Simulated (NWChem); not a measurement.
# H2CO (formaldehyde): SVWN5/aug-pcseg-0

Aim: the vertical ionisation energy of H2CO (formaldehyde) at SVWN5/aug-pcseg-0, from 2 runs. 

Program for the calculation: NWChem 7.3.0.

2 further runs of the same task are left out: 2 set aside as unsound or not needed.

**Measured values to compare with.**

NIST CCCBDB quotes, for the gas: vertical ionisation energy 10.88 eV; dipole moment 2.33 D.

The results are compared with them further down.

**1. Starting point**

The species is H2CO (4 atoms), meant as a singlet with charge 0. As SMILES, `C=O`. The coordinates come from a PBE0-D4/def2-TZVP relaxation.

Bond lengths: C1–O2 1.195 Å, C1–H3 1.109 Å, C1–H4 1.109 Å. Angles: O2–C1–H3 122.0°, O2–C1–H4 122.0°, H3–C1–H4 116.0°.

**2. The energy at SVWN5/aug-pcseg-0**

ch2o.nw reads:

```
START ch2o
memory total 2200 mb

GEOMETRY units angstroms noautosym nocenter noautoz
  C    -0.002800   -0.002200   -0.003300
  O     0.692000    0.544400    0.801300
  H    -0.544800    0.559700   -0.790500
  H    -0.144300   -1.101900   -0.007500
END

BASIS spherical bse
  * library aug-pcseg-0
END

DFT
  xc slater vwn_5
  grid fine
  convergence energy 1e-08
  iterations 100
  mulliken
  noprint "final vectors analysis"
END

TASK dft energy
```

The run is started by

```console
$ nwchem ch2o.nw > ch2o.out
```

Log:

```text
[...]
          Wavefunction type:  closed shell.
          No. of atoms     :     4
          No. of electrons :    16
[...]
          Charge           :     0
          Spin multiplicity:     1
[...]
          AO basis - number of functions:    32
[...]
              XC Information
              --------------
                        Slater Exchange Functional  1.000 local
                      VWN V Correlation Functional  1.000 local
[...]
 d= 0,ls=0.0,diis     1   -113.1753144589 -1.45D+02  9.66D-02  9.66D-01     0.3
[...]
 d= 0,ls=0.0,diis     8   -113.2865359677  7.17D-09  4.90D-06  8.12D-08     0.9
         Total DFT energy =     -113.286535967743
      One electron energy =     -216.789950963171
           Coulomb energy =       85.736658515895
    Exchange-Corr. energy =      -13.691318985500
 Nuclear repulsion energy =       31.458075465033
[...]
      Total Density - Mulliken Population Analysis
     ---------------------------------------------
    Atom       Charge   Shell Charges
 -----------   ------   -------------------------------------------------------
    1 C    6     6.01   1.98  0.87  0.38 -0.06  1.49  1.27  0.08
    2 O    8     8.42   1.98  1.01  0.95  0.12  2.05  2.30  0.02
    3 H    1     0.78   0.57  0.19  0.02
    4 H    1     0.78   0.57  0.19  0.02
[...]
```

Run time: 1.5 s. Hardware: 1 thread of Intel Xeon Platinum 8259CL at 2.50GHz (Skylake/Cascade Lake), shared host; peak memory 0.11 GiB.

**3. The doublet cation, same level**

run.nw reads:

```
start run
title "CH2O SVWN5"
memory 2200 mb
charge 1

geometry noautosym nocenter noautoz
  C       -0.002800      -0.002200      -0.003300
  O        0.692000       0.544400       0.801300
  H       -0.544800       0.559700      -0.790500
  H       -0.144300      -1.101900      -0.007500
end

basis "ao basis" spherical bse
  * library aug-pcseg-0
end

dft
  xc slater vwn_5
  mult 2
  grid fine
  convergence energy 1e-08
  maxiter 100
  mulliken
  print low
end

task dft energy
```

The run is started by

```console
$ nwchem run.nw > run.out
```

Log:

```text
[...]
 d= 0,ls=0.0,diis     1   -112.5437298798 -1.44D+02  9.74D-02  7.57D-01     0.3
[...]
 d= 0,ls=0.0,diis    10   -112.8766780539 -2.66D-09  1.12D-06  1.60D-09     1.5
[...]
         Total DFT energy =     -112.876678053877
      One electron energy =     -210.824398864116
           Coulomb energy =       79.806839435160
    Exchange-Corr. energy =      -13.317194089954
 Nuclear repulsion energy =       31.458075465033
[...]
      Total Density - Mulliken Population Analysis
     ---------------------------------------------
    Atom       Charge   Shell Charges
 -----------   ------   -------------------------------------------------------
    1 C    6     5.92   1.98  0.92  0.39 -0.09  1.48  1.16  0.08
    2 O    8     7.96   1.98  1.07  0.93  0.06  1.97  2.03 -0.09
    3 H    1     0.56   0.50  0.04  0.02
    4 H    1     0.56   0.50  0.04  0.02
[...]
      <S2> =      0.7538 (Exact =     0.7500)
[...]
```

It took 2.1 s on 1 thread of Intel Xeon Platinum 8259CL at 2.50GHz (Skylake/Cascade Lake), shared host; peak memory 0.11 GiB.

**4. Summary of results**

Level: SVWN5/aug-pcseg-0.

| quantity | value |
| --- | --- |
| singlet H2CO: total energy | -113.28654 Eh |
| singlet H2CO: dipole moment | 2.68 D |
| doublet cation: total energy | -112.87668 Eh |
| doublet cation: ⟨S²⟩ | 0.754 |
| vertical ionisation energy (to the doublet cation) | 11.153 eV |

The vertical ionisation energy comes to 11.15 eV (1076 kJ/mol). The measured vertical value is 10.88 eV (NIST CCCBDB): this level is 0.27 eV (2.5 %) too high. Mulliken charges (singlet H2CO) run from -0.42 on O2 to +0.22 on H3; in a basis this large or diffuse they mean little. At SVWN5/aug-pcseg-0: Experiment gives 2.33 D for the dipole moment (NIST CCCBDB), so the computed value is 0.35 D (15 %) too high.
